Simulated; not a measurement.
# The cluster Na4H5−: reading failed and doubtful runs

3 inputs were typed for the cluster Na4H5−. Each is run as it stands; the log then has to tell whether the result can be used.

Program: an electronic-structure code, Gaussian basis. Level of theory: the settings change from run to run. These are calculated values, not measurements.

1 further run of the same task is left out (set aside as unsound or not needed).

## (1) The molecule

The geometry comes from an earlier relaxation with PBE-D4/def2-SVPD; it is a stationary point, not always the lowest conformer.

9 atoms, charge -1, spin multiplicity 1.

Atoms are counted from 1 here; the program's logs count them from 0.

Bond lengths: Na1–Na2 3.125 Å, Na1–Na4 3.122 Å, Na1–H5 2.350 Å, Na1–H7 2.193 Å, Na1–H9 2.193 Å, Na2–Na3 3.123 Å, Na2–H5 2.344 Å, Na2–H7 2.194 Å, Na2–H8 2.197 Å, Na3–Na4 3.123 Å, Na3–H5 2.345 Å, Na3–H6 2.195 Å, Na3–H8 2.195 Å, Na4–H5 2.344 Å, Na4–H6 2.197 Å, Na4–H9 2.194 Å. Angles: Na2–Na1–Na4 90.0°, Na2–Na1–H5 48.2°, Na2–Na1–H7 44.6°, Na2–Na1–H9 133.4°, Na4–Na1–H5 48.2°, Na4–Na1–H7 133.3°, Na4–Na1–H9 44.6°, H5–Na1–H7 91.8°, H5–Na1–H9 91.9°, H7–Na1–H9 162.8°, Na1–Na2–Na3 90.0°, Na1–Na2–H5 48.3°, Na1–Na2–H7 44.5°, Na1–Na2–H8 133.3°, Na3–Na2–H5 48.2°, Na3–Na2–H7 133.2°, Na3–Na2–H8 44.6°, H5–Na2–H7 91.9° and more.

## (2) Attempt 1

Input file in.yaml:

```yaml
crystal:
  periodic: [false, false, false]
  atoms:
    - {symbol: Na, position_ang: [-1.291204, -0.516005, 1.858850]}
    - {symbol: Na, position_ang: [-0.121220, 2.252812, 0.542265]}
    - {symbol: Na, position_ang: [1.384864, 0.506934, -1.789557]}
    - {symbol: Na, position_ang: [0.227820, -2.260008, -0.464626]}
    - {symbol: H, position_ang: [0.725873, -0.057446, 0.514393]}
    - {symbol: H, position_ang: [1.250277, -1.696118, -2.453885]}
    - {symbol: H, position_ang: [-1.715118, 1.731508, 2.121166]}
    - {symbol: H, position_ang: [0.910304, 2.738488, -1.462750]}
    - {symbol: H, position_ang: [-1.371607, -2.700165, 1.134154]}
basis:
  gaussian: {orbitals: "6-31++G**", nuclear_model: gaussian}
total_charge: -2
magnetization: {spin_polarized: true, initial_magnetization: 1}
hamiltonian: {xc: {name: wB97X-V}}
scf: {omitted_lower_state_checks: [starts]}
```

Launch:

```bash
> dft run in.yaml --threads 4 --pin off --events-out ev --progress --plain --max-ram 3916MiB
```

Standard output:

```text
Functional definition: wB97X-V
  name "wB97X-V"
  cite "Mardirossian & Head-Gordon, Phys. Chem. Chem. Phys. 16, 9904 (2014) doi:10.1039/C3CP54374A"
  cite "Becke, J. Chem. Phys. 107, 8554 (1997) doi:10.1063/1.475007"
  cite "Vydrov & Van Voorhis, J. Chem. Phys. 133, 244103 (2010) doi:10.1063/1.3521275"
  parameter omega = 0.3/bohr
  parameter cx = 0.167
  parameter cx1 = 0.603
  parameter cx2 = 1.194
  parameter css0 = 0.556
  parameter css1 = -0.257
  parameter cos0 = 1.219
  parameter cos1 = -1.850
  parameter b = 6.0
  parameter c = 0.01
  exchange = spin_sum(e_x_unif_sr(omega)*poly(b97_u_x, 1 - cx, cx1, cx2)) + cx*exact_x_sr(omega) + exact_x_lr(omega)
  correlation = spin_sum(e_c_pw_same_spin*poly(b97_u_same, css0, css1))
      + integral(e_c_pw_opposite_spin*poly(b97_u_opposite, cos0, cos1)) + vv10(b, c)
these checks for a lower state are left out or cut short: starts
1230 factors; their error is unknown
477 factors; integrals over basis functions are off by at most 3.9e-5 eV
mean field evaluation 1: about -17738.5661 eV, gradient 6.7e0 eV
mean field evaluation 2: about -17739.3042 eV, gradient 1.6e0 eV
mean field evaluation 4: about -17739.3922 eV, gradient 4.0e-1 eV
mean field evaluation 8: about -17739.4942 eV, gradient 3.1e-2 eV
mean field evaluation 16: about -17739.4943 eV, gradient 1.0e-3 eV
a density is far from that of the atoms, so the factors are made again for it
1114 factors; integrals over basis functions are off by at most 5.3e-4 eV
533 factors; integrals over basis functions are off by at most 3.9e-5 eV
mean field evaluation 32: about -17739.4358 eV, gradient 9.9e-2 eV
Error: SIGTERM received: run cancelled behind 50 evaluations of the mean field
```

Wall time 3 min (4 threads of Arm Neoverse V1, shared host).

What is wrong: The run was stopped at its time limit, after 50 evaluations of the mean field. The size of the job: 9 atoms. The cure: restart with a longer limit. The input also asks for charge -2 and multiplicity 2, not those of the species named; set them back first. Its coordinates are also moved off the relaxed structure.

## (3) Attempt 2

Input file in.yaml:

```yaml
crystal:
  periodic: [false, false, false]
  atoms:
    - {symbol: Na, position_ang: [-2.323830, -0.928675, 3.345446]}
    - {symbol: Na, position_ang: [-0.218164, 4.054475, 0.975935]}
    - {symbol: Na, position_ang: [2.492394, 0.912349, -3.220737]}
    - {symbol: Na, position_ang: [0.410016, -4.067426, -0.836205]}
    - {symbol: H, position_ang: [1.306383, -0.103388, 0.925774]}
    - {symbol: H, position_ang: [2.250174, -3.052572, -4.416355]}
    - {symbol: H, position_ang: [-3.086766, 3.116265, 3.817547]}
    - {symbol: H, position_ang: [1.638311, 4.928566, -2.632569]}
    - {symbol: H, position_ang: [-2.468536, -4.859594, 2.041183]}
basis:
  gaussian: {orbitals: cc-pVTZ-DK}
total_charge: -1
magnetization: {spin_polarized: true, initial_magnetization: 2}
hamiltonian: {xc: {name: SVWN5}, pseudopotentials: {relativity: scalar}}
scf: {omitted_lower_state_checks: [starts]}
```

Same command.

Standard output, shortened:

```text
Functional definition: SVWN5
  name "SVWN5"
  cite "Dirac, Proc. Camb. Phil. Soc. 26, 376 (1930) doi:10.1017/S0305004100016108"
  cite "Slater, Phys. Rev. 81, 385 (1951) doi:10.1103/PhysRev.81.385"
  cite "Vosko, Wilk & Nusair, Can. J. Phys. 58, 1200 (1980) doi:10.1139/p80-159"
[...]
1268 factors; their error is unknown
[...]
mean field -17664.60518836 eV, -649.1622671728 hartree, gradient 4.6e-6 eV, S^2 2.473941; 0 other end points of the search recorded, 0 dependent functions left out
reference -17664.60528302 eV, -649.1622706517 hartree; 26, 24 occupied and 180, 182 virtual orbitals, 1268 factors
Total energy: -17664.60528302 eV, -649.1622706517 hartree
Relativity: scalar
Checks for a lower state left out: starts
```

It took 6 s on 4 threads of Arm Neoverse V1, shared host.

What is wrong: The run converged, but a converged run isn't a right one. The coordinates are in bohr but typed as ångström. The shortest distance is 4.14 Å (Na1–H7), against 2.19 Å in the relaxed molecule. It also asks for charge -1 and multiplicity 3, another species or state than the molecule above. Its energy is no property of the relaxed molecule. To mend it, take the coordinates from the file in ångström, and set charge and spin to those of the species named.

## (4) Attempt 3

Input file in.yaml:

```yaml
crystal:
  periodic: [false, false, false]
  atoms:
    - {symbol: Xx, position_ang: [-1.229718, -0.491433, 1.770333]}
    - {symbol: Na, position_ang: [-0.115447, 2.145535, 0.516442]}
    - {symbol: Na, position_ang: [1.318918, 0.482794, -1.704340]}
    - {symbol: Na, position_ang: [0.216971, -2.152388, -0.442501]}
    - {symbol: H, position_ang: [0.691308, -0.054711, 0.489898]}
    - {symbol: H, position_ang: [1.190740, -1.615351, -2.337034]}
    - {symbol: H, position_ang: [-1.633446, 1.649056, 2.020158]}
    - {symbol: H, position_ang: [0.866956, 2.608084, -1.393095]}
    - {symbol: H, position_ang: [-1.306292, -2.571585, 1.080147]}
basis:
  gaussian: {orbitals: "6-31++G**"}
total_charge: -2
magnetization: {spin_polarized: true, initial_magnetization: 1}
hamiltonian: {xc: {name: r2SCAN50}, dispersion: d3bjatm}
```

Launched as before.

Standard output:

```text
Error: YAML parse error: error: line 4 column 16: `Xx` is not an element symbol (H … Og, case-exact)
 --> <input>:4:16
  |
2 |   periodic: [false, false, false]
3 |   atoms:
4 |     - {symbol: Xx, position_ang: [-1.229718, -0.491433, 1.770333]}
  |                ^ `Xx` is not an element symbol (H … Og, case-exact)
5 |     - {symbol: Na, position_ang: [-0.115447, 2.145535, 0.516442]}
6 |     - {symbol: Na, position_ang: [1.318918, 0.482794, -1.704340]}
  |
```

It took 0.05 s on 4 threads of Arm Neoverse V1, shared host.

**Diagnosis.** Refused before any calculation. An element symbol is wrong. It also asks for charge -2 and multiplicity 2, another species or state than the molecule above. Cure: correct the symbol, and set charge and spin to those of the species named.

## (5) How the tries ended

| attempt | level | ended | cause | time |
| --- | --- | --- | --- | --- |
| 1 | wB97X-V/6-31++G** | timeout | the time limit | 3 min |
| 2 | SVWN5/cc-pVTZ-DK | converged | the coordinates are in bohr but typed as ångström | 6 s |
| 3 | r2SCAN50/6-31++G** | refused | an element symbol is wrong | 0.05 s |

1 timeout, 1 converged, 1 refused. A refusal costs next to no computing time. The dangerous case is the input that converges on a wrong geometry, charge, spin, basis or grid: often only a look at the input shows it.
